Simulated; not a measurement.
Rock-salt MgO, relaxed (plane waves) with several density functionals, some with dispersion terms. Each gives its own volume and its own bulk modulus:

| level | V0 (Å³/atom) | bulk modulus B0 (GPa) | ln V0 | ln B0 |
|---|---|---|---|---|
| LDA | 8.997 | 172.3 | 2.1969 | 5.1492 |
| r²SCAN | 9.290 | 166.6 | 2.2289 | 5.1156 |
| PBE-D3(BJ) | 9.314 | 159.2 | 2.2315 | 5.0702 |
| PBEsol | 9.357 | 157.4 | 2.2361 | 5.0588 |
| rVV10 | 9.613 | 151.7 | 2.2631 | 5.0219 |
| BLYP | 9.758 | 145.6 | 2.2781 | 4.9809 |

Question: Fit a straight line to ln B0 against ln V0. What does it predict for PBEsol-D3(BJ), whose volume is 9.102 Å³/atom?

Answer: With x = ln V0 and y = ln B0: means 2.23910 and 5.06610; Σ(Δx Δy) = -0.008405, Σ(Δx²) = 0.004049, so the slope is -2.08. At x = 2.2085 the line gives y = 5.06610 + (-2.08) × (2.2085 − 2.23910) = 5.1297, or 169.0 GPa. The run with PBEsol-D3(BJ) gives 167.1 GPa, -1.1 % from the line. The rows used scatter about it by up to 2.9 %, while the largest value lies 18 % above the smallest.

Measured: 170 GPa (measured, 0 K value with the zero-point phonon effect removed; as tabulated in Mejia-Rodriguez and Trickey (2018), arXiv:1807.09216).

The program's density-functional and Hartree–Fock values are scalar-relativistic unless marked +SOC, with PAW data made under PBE.

The program is a code for electronic structure.
